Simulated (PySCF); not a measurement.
# C2H2O2: fields and orbitals, part 2 of 3

Aim: take C2H2O2 and treat its π system by CASSCF and NEVPT2, see where an electron leaves and enters and localise its valence orbitals.

PySCF 2.14.0; Gaussian basis, gas phase. Earlier steps stand in the parts before.

## (4) Removing and adding an electron (M06-2X/6-31+g*)

File input.py:

```python
import numpy as np
from pyscf import gto, scf, dft
from pyscf.scf import atom_ks, atom_hf
from scipy.linalg import block_diag

def solve(mol, dm0=None, hcore=None):
    mf = (dft.UKS if mol.spin else dft.RKS)(mol, xc='m062x')
    mf.grids.level = 3
    mf = mf.density_fit(auxbasis='def2-universal-jkfit')
    mf.conv_tol, mf.max_cycle = 1e-8, 80
    if hcore is not None:
        mf.get_hcore = lambda *args: hcore
    mf.kernel(dm0)
    if not mf.converged:
        mf = mf.newton().run(mf.mo_coeff, mf.mo_occ, max_cycle=30)
    assert mf.converged, 'SCF not converged'
    return mf

mol = gto.M(atom='''
O      1.72444    -0.16570     0.00000
C      0.65793     0.37780     0.00000
C     -0.65793    -0.37780     0.00000
O     -1.72444     0.16570     0.00000
H      0.53832     1.47582     0.00000
H     -0.53832    -1.47582     0.00000
''', basis='6-31+g*', charge=0, spin=0, verbose=4)
mf = solve(mol)
out = dict(e0=mf.e_tot, dm0=mf.make_rdm1(), c=mf.mo_coeff, occ=mf.mo_occ, eps=mf.mo_energy)
for name, dq, spin in [('cation', 1, 1), ('anion', -1, 1)]:
    ion = mol.copy().set(charge=mol.charge + dq, spin=spin).build()
    mi = solve(ion)
    if spin and dq > 0 and mol.nao < 130:
        c, _, stable, _ = mi.stability(return_status=True)
        if not stable:
            mi = solve(ion, mi.make_rdm1(c, mi.mo_occ))
    print(name, 'vertical energy change / eV', (mi.e_tot - mf.e_tot) * 27.211386)
    out.update({'e_' + name: mi.e_tot, 'dm_' + name: mi.make_rdm1(), 's2_' + name: mi.spin_square()[0], 'eps_' + name: mi.mo_energy, 'occ_' + name: mi.mo_occ})
# spherically averaged free atoms, for the promolecule
atm = atom_ks.get_atm_nrks(mol, xc='m062x')
pro = block_diag(*[(atm[a[0]][2] * atm[a[0]][3]) @ atm[a[0]][2].T for a in mol._atom])
np.savez('result.npz', pro=pro, **out)
```

The run is started by

```console
OMP_NUM_THREADS=1 python input.py
```

Standard output:

```text
[ENV] PYSCF_TMPDIR <dir>
[ENV] PYSCF_MAX_MEMORY 1375
[INPUT] verbose = 4
[INPUT] num. atoms = 6
[INPUT] num. electrons = 30
[INPUT] charge = 0
[INPUT] spin (= nelec alpha-beta = 2S) = 0
[INPUT] symmetry False subgroup None
[INPUT] Mole.unit = angstrom
[INPUT] Symbol           X                Y                Z      unit          X                Y                Z       unit  Magmom
[INPUT]  1 O      1.724440000000  -0.165700000000   0.000000000000 AA    3.258719318245  -0.313127618840   0.000000000000 Bohr   0.0
[INPUT]  2 C      0.657930000000   0.377800000000   0.000000000000 AA    1.243307509135   0.713938529861   0.000000000000 Bohr   0.0
[INPUT]  3 C     -0.657930000000  -0.377800000000   0.000000000000 AA   -1.243307509135  -0.713938529861   0.000000000000 Bohr   0.0
[INPUT]  4 O     -1.724440000000   0.165700000000   0.000000000000 AA   -3.258719318245   0.313127618840   0.000000000000 Bohr   0.0
[INPUT]  5 H      0.538320000000   1.475820000000   0.000000000000 AA    1.017277367376   2.788895609156   0.000000000000 Bohr   0.0
[INPUT]  6 H     -0.538320000000  -1.475820000000   0.000000000000 AA   -1.017277367376  -2.788895609156   0.000000000000 Bohr   0.0

nuclear repulsion = 102.224259359059
number of shells = 36
number of NR pGTOs = 132
number of NR cGTOs = 76
basis = 6-31+g*
ecp = {}

******** <class 'pyscf.df.df_jk.DFRKS'> ********
method = DFRKS
initial guess = minao
damping factor = 0
level_shift factor = 0
DIIS = <class 'pyscf.scf.diis.CDIIS'>
diis_start_cycle = 1
diis_space = 8
diis_damp = 0
SCF conv_tol = 1e-08
SCF conv_tol_grad = None
SCF max_cycles = 80
direct_scf = False
XC library pyscf.dft.libxc version 7.0.0
    S. Lehtola, C. Steigemann, M. J.T. Oliveira, and M. A.L. Marques.,  SoftwareX 7, 1–5 (2018)
XC functionals = m062x
    Y. Zhao and D. G. Truhlar.,  Theor. Chem. Acc. 120, 215 (2008)
    Y. Zhao and D. G. Truhlar.,  Theor. Chem. Acc. 120, 215 (2008)
radial grids:
    Treutler-Ahlrichs [JCP 102, 346 (1995); DOI:10.1063/1.469408] (M4) radial grids

becke partition: Becke, JCP 88, 2547 (1988); DOI:10.1063/1.454033
pruning grids: <function nwchem_prune at 0x7f50a714bd80>
grids dens level: 3
symmetrized grids: False
atomic radii adjust function: <function treutler_atomic_radii_adjust at 0x7f50a718c2c0>
small_rho_cutoff = 0
Set gradient conv threshold to 0.0001
Initial guess from minao.
tot grids = 76016
******** <class 'pyscf.df.df.DF'> ********
auxbasis = def2-universal-jkfit
init E= -228.335320865072
[... the frontier-level lines of each cycle are left out ...]
cycle= 1 E= -227.539443120444  delta_E= 0.796  |g|= 0.931  |ddm|= 2.49
cycle= 2 E= -227.209105281529  delta_E= 0.33  |g|= 1.67  |ddm|= 2.06
cycle= 3 E= -227.730188982651  delta_E= -0.521  |g|= 0.05  |ddm|= 1.27
cycle= 4 E= -227.730883682283  delta_E= -0.000695  |g|= 0.0215  |ddm|= 0.0744
cycle= 5 E= -227.73099368901  delta_E= -0.00011  |g|= 0.00486  |ddm|= 0.0318
cycle= 6 E= -227.731000223675  delta_E= -6.53e-06  |g|= 0.000714  |ddm|= 0.00979
cycle= 7 E= -227.731000367277  delta_E= -1.44e-07  |g|= 0.000169  |ddm|= 0.00127
cycle= 8 E= -227.73100037527  delta_E= -7.99e-09  |g|= 1.57e-05  |ddm|= 0.000244
Extra cycle  E= -227.731000375338  delta_E= -6.81e-11  |g|= 8.97e-06  |ddm|= 6.18e-05
converged SCF energy = -227.731000375338

******** <class 'pyscf.df.df_jk.DFUKS'> ********
method = DFUKS
initial guess = minao
damping factor = 0
level_shift factor = 0
DIIS = <class 'pyscf.scf.diis.CDIIS'>
diis_start_cycle = 1
diis_space = 8
diis_damp = 0
SCF conv_tol = 1e-08
SCF conv_tol_grad = None
SCF max_cycles = 80
direct_scf = False
number electrons alpha = 15  beta = 14
XC library pyscf.dft.libxc version 7.0.0
    S. Lehtola, C. Steigemann, M. J.T. Oliveira, and M. A.L. Marques.,  SoftwareX 7, 1–5 (2018)
XC functionals = m062x
    Y. Zhao and D. G. Truhlar.,  Theor. Chem. Acc. 120, 215 (2008)
    Y. Zhao and D. G. Truhlar.,  Theor. Chem. Acc. 120, 215 (2008)
radial grids:
    Treutler-Ahlrichs [JCP 102, 346 (1995); DOI:10.1063/1.469408] (M4) radial grids

becke partition: Becke, JCP 88, 2547 (1988); DOI:10.1063/1.454033
pruning grids: <function nwchem_prune at 0x7f50a714bd80>
grids dens level: 3
symmetrized grids: False
atomic radii adjust function: <function treutler_atomic_radii_adjust at 0x7f50a718c2c0>
small_rho_cutoff = 0
Set gradient conv threshold to 0.0001
tot grids = 76016
******** <class 'pyscf.df.df.DF'> ********
auxbasis = def2-universal-jkfit
init E= -228.335320865072


cycle= 1 E= -227.08423616204  delta_E= 1.25  |g|= 0.696  |ddm|= 1.75
cycle= 2 E= -226.557638549142  delta_E= 0.527  |g|= 1.43  |ddm|= 1.67
cycle= 3 E= -227.330762064339  delta_E= -0.773  |g|= 0.0761  |ddm|= 0.977
cycle= 4 E= -227.333506168715  delta_E= -0.00274  |g|= 0.0347  |ddm|= 0.0862
cycle= 5 E= -227.334081114679  delta_E= -0.000575  |g|= 0.00928  |ddm|= 0.036
cycle= 6 E= -227.334199013101  delta_E= -0.000118  |g|= 0.00276  |ddm|= 0.0215
cycle= 7 E= -227.33422355568  delta_E= -2.45e-05  |g|= 0.00133  |ddm|= 0.00835
cycle= 8 E= -227.334230971954  delta_E= -7.42e-06  |g|= 0.000442  |ddm|= 0.00525
cycle= 9 E= -227.33423182786  delta_E= -8.56e-07  |g|= 0.000138  |ddm|= 0.00187
...

cycle= 1 E= -227.579517014695  delta_E= 0.756  |g|= 0.655  |ddm|= 1.82
cycle= 2 E= -227.398382187868  delta_E= 0.181  |g|= 0.981  |ddm|= 2.17
cycle= 3 E= -227.758205332773  delta_E= -0.36  |g|= 0.0413  |ddm|= 1.46
cycle= 4 E= -227.759424193434  delta_E= -0.00122  |g|= 0.0244  |ddm|= 0.108
cycle= 5 E= -227.759871135334  delta_E= -0.000447  |g|= 0.00792  |ddm|= 0.0374
cycle= 6 E= -227.759989893895  delta_E= -0.000119  |g|= 0.00283  |ddm|= 0.0212
cycle= 7 E= -227.76000950651  delta_E= -1.96e-05  |g|= 0.000487  |ddm|= 0.0111
cycle= 8 E= -227.760009952515  delta_E= -4.46e-07  |g|= 0.000126  |ddm|= 0.0022
cycle= 9 E= -227.76000997367  delta_E= -2.12e-08  |g|= 3.05e-05  |ddm|= 0.000583
cycle= 10 E= -227.760009974849  delta_E= -1.18e-09  |g|= 6.35e-06  |ddm|= 0.000141
Extra cycle  E= -227.760009974913  delta_E= -6.46e-11  |g|= 2.96e-06  |ddm|= 2.05e-05
converged SCF energy = -227.760009974913  <S^2> = 0.76085363  2S+1 = 2.0108243
anion vertical energy change / eV -0.7893914117478587
Spherically averaged atomic KS for {'O', 'H', 'C'}

******** <class 'pyscf.scf.atom_ks.AtomSphAverageRKS'> ********
method = AtomSphAverageRKS
initial guess = vsap
damping factor = 0
level_shift factor = 0
diis_start_cycle = 1
diis_space = 12
SCF conv_tol = 1e-09
SCF conv_tol_grad = None
SCF max_cycles = 50
direct_scf = True
direct_scf_tol = 1e-13
XC library pyscf.dft.libxc version 7.0.0
    S. Lehtola, C. Steigemann, M. J.T. Oliveira, and M. A.L. Marques.,  SoftwareX 7, 1–5 (2018)
XC functionals = m062x
    Y. Zhao and D. G. Truhlar.,  Theor. Chem. Acc. 120, 215 (2008)
    Y. Zhao and D. G. Truhlar.,  Theor. Chem. Acc. 120, 215 (2008)
radial grids:
    Treutler-Ahlrichs [JCP 102, 346 (1995); DOI:10.1063/1.469408] (M4) radial grids

becke partition: Becke, JCP 88, 2547 (1988); DOI:10.1063/1.454033
pruning grids: <function nwchem_prune at 0x7f50a714bd80>
grids dens level: 3
symmetrized grids: False
atomic radii adjust function: <function treutler_atomic_radii_adjust at 0x7f50a718c2c0>
User specified grid scheme (100, 434)
small_rho_cutoff = 0
Set gradient conv threshold to 3.16228e-05
tot grids = 24752
init E= 27.4509553962531
cycle= 1 E= 27.4487348032335  delta_E= -0.00222  |g|=    0  |ddm|= 0.101
cycle= 2 E= 27.4486040979643  delta_E= -0.000131  |g|=    0  |ddm|= 0.0409
cycle= 3 E= 27.4483739517096  delta_E= -0.00023  |g|=    0  |ddm|= 0.0214
cycle= 4 E= 27.4483722503378  delta_E= -1.7e-06  |g|=    0  |ddm|= 0.00489
cycle= 5 E= 27.4483689819087  delta_E= -3.27e-06  |g|=    0  |ddm|= 0.00249
cycle= 6 E= 27.4483689652247  delta_E= -1.67e-08  |g|=    0  |ddm|= 0.00049
cycle= 7 E= 27.4483689323617  delta_E= -3.29e-08  |g|=    0  |ddm|= 0.000248
cycle= 8 E= 27.4483689322111  delta_E= -1.51e-10  |g|=    0  |ddm|= 4.69e-05
Extra cycle  E= 27.4483689321119  delta_E= -9.92e-11  |g|=    0  |ddm|= 3.87e-05
Atomic HF for atom  O  converged. SCF energy = 27.4483689321119

******** <class 'pyscf.scf.atom_ks.AtomSphAverageRKS'> ********
method = AtomSphAverageRKS
initial guess = vsap
damping factor = 0
level_shift factor = 0
diis_start_cycle = 1
diis_space = 12
SCF conv_tol = 1e-09
SCF conv_tol_grad = None
SCF max_cycles = 50
direct_scf = True
direct_scf_tol = 1e-13
XC library pyscf.dft.libxc version 7.0.0
    S. Lehtola, C. Steigemann, M. J.T. Oliveira, and M. A.L. Marques.,  SoftwareX 7, 1–5 (2018)
XC functionals = m062x
    Y. Zhao and D. G. Truhlar.,  Theor. Chem. Acc. 120, 215 (2008)
    Y. Zhao and D. G. Truhlar.,  Theor. Chem. Acc. 120, 215 (2008)
radial grids:
    Treutler-Ahlrichs [JCP 102, 346 (1995); DOI:10.1063/1.469408] (M4) radial grids

becke partition: Becke, JCP 88, 2547 (1988); DOI:10.1063/1.454033
pruning grids: <function nwchem_prune at 0x7f50a714bd80>
grids dens level: 3
symmetrized grids: False
atomic radii adjust function: <function treutler_atomic_radii_adjust at 0x7f50a718c2c0>
User specified grid scheme (100, 434)
small_rho_cutoff = 0
Set gradient conv threshold to 3.16228e-05
tot grids = 24752
init E= 64.6401767614259
cycle= 1 E= 64.5958442212374  delta_E= -0.0443  |g|=    0  |ddm|= 0.616
cycle= 2 E= 64.5834641075159  delta_E= -0.0124  |g|=    0  |ddm|= 0.423
cycle= 3 E= 64.5683746014014  delta_E= -0.0151  |g|=    0  |ddm|= 0.214
cycle= 4 E= 64.5680839052013  delta_E= -0.000291  |g|=    0  |ddm|= 0.0599
cycle= 5 E= 64.567817126911  delta_E= -0.000267  |g|=    0  |ddm|= 0.0298
cycle= 6 E= 64.5678102337712  delta_E= -6.89e-06  |g|=    0  |ddm|= 0.00916
cycle= 7 E= 64.5678040700008  delta_E= -6.16e-06  |g|=    0  |ddm|= 0.00455
cycle= 8 E= 64.5678039093107  delta_E= -1.61e-07  |g|=    0  |ddm|= 0.00139
cycle= 9 E= 64.5678037663893  delta_E= -1.43e-07  |g|=    0  |ddm|= 0.000693
cycle= 10 E= 64.5678037626473  delta_E= -3.74e-09  |g|=    0  |ddm|= 0.000212
cycle= 11 E= 64.5678037592198  delta_E= -3.43e-09  |g|=    0  |ddm|= 7.48e-05
cycle= 12 E= 64.5678037591619  delta_E= -5.8e-11  |g|=    0  |ddm|= 7.64e-06
Extra cycle  E= 64.5678037591573  delta_E= -4.52e-12  |g|=    0  |ddm|= 7.33e-06
Atomic HF for atom  C  converged. SCF energy = 64.5678037591573

******** <class 'pyscf.scf.atom_ks.AtomSphAverageRKS'> ********
method = AtomSphAverageRKS
initial guess = vsap
damping factor = 0
level_shift factor = 0
diis_start_cycle = 1
diis_space = 12
SCF conv_tol = 1e-09
SCF conv_tol_grad = None
SCF max_cycles = 50
direct_scf = True
direct_scf_tol = 1e-13
XC library pyscf.dft.libxc version 7.0.0
    S. Lehtola, C. Steigemann, M. J.T. Oliveira, and M. A.L. Marques.,  SoftwareX 7, 1–5 (2018)
XC functionals = m062x
    Y. Zhao and D. G. Truhlar.,  Theor. Chem. Acc. 120, 215 (2008)
    Y. Zhao and D. G. Truhlar.,  Theor. Chem. Acc. 120, 215 (2008)
radial grids:
    Treutler-Ahlrichs [JCP 102, 346 (1995); DOI:10.1063/1.469408] (M4) radial grids

becke partition: Becke, JCP 88, 2547 (1988); DOI:10.1063/1.454033
pruning grids: <function nwchem_prune at 0x7f50a714bd80>
grids dens level: 3
symmetrized grids: False
atomic radii adjust function: <function treutler_atomic_radii_adjust at 0x7f50a718c2c0>
User specified grid scheme (100, 434)
small_rho_cutoff = 0
Set gradient conv threshold to 3.16228e-05
tot grids = 26240
init E= 101.817189499774
cycle= 1 E= 101.813397053686  delta_E= -0.00379  |g|=    0  |ddm|= 0.135
cycle= 2 E= 101.813342170067  delta_E= -5.49e-05  |g|=    0  |ddm|= 0.0155
cycle= 3 E= 101.813341639425  delta_E= -5.31e-07  |g|=    0  |ddm|= 0.00153
cycle= 4 E= 101.813341634013  delta_E= -5.41e-09  |g|=    0  |ddm|= 0.000154
cycle= 5 E= 101.813341633969  delta_E= -4.43e-11  |g|=    0  |ddm|= 7.81e-06
Extra cycle  E= 101.813341633958  delta_E= -1.1e-11  |g|=    0  |ddm|= 6.96e-06
Atomic HF for atom  H  converged. SCF energy = 101.813341633958
```

It took 3.2 min on 1 thread of Intel Xeon at 2.50GHz (Skylake/Cascade Lake), shared host; peak memory 0.53 GiB.

The free atoms at the end serve only for the promolecule density; their printed energies are not used.

## (5) Analysis of result.npz

Dual descriptor f⁺ − f⁻.

Electrophilic (positive): C2 and C3 (+0.07). Nucleophilic (negative): O1 and O4 (−0.04) and H5 and H6 (−0.03). f⁻ (Hirshfeld-condensed), largest first: O1 and O4 (0.25 each), C2 and C3 (0.13 each) and H5 and H6 (0.11 each); the vertical ionisation energy is 10.80 eV. f⁺ (Hirshfeld-condensed), largest first: O1 and O4 (0.22 each), C2 and C3 (0.20 each) and H5 and H6 (0.08 each); the vertical electron affinity is 0.79 eV.

```json
{"atom": "O1", "f⁻": "+0.25", "f⁺": "+0.22", "charge": "−0.21"}
{"atom": "C2", "f⁻": "+0.13", "f⁺": "+0.20", "charge": "+0.14"}
{"atom": "C3", "f⁻": "+0.13", "f⁺": "+0.20", "charge": "+0.14"}
{"atom": "O4", "f⁻": "+0.25", "f⁺": "+0.22", "charge": "−0.21"}
{"atom": "H5", "f⁻": "+0.11", "f⁺": "+0.08", "charge": "+0.06"}
{"atom": "H6", "f⁻": "+0.11", "f⁺": "+0.08", "charge": "+0.06"}
```

(Part 2 of 3 ends here.)
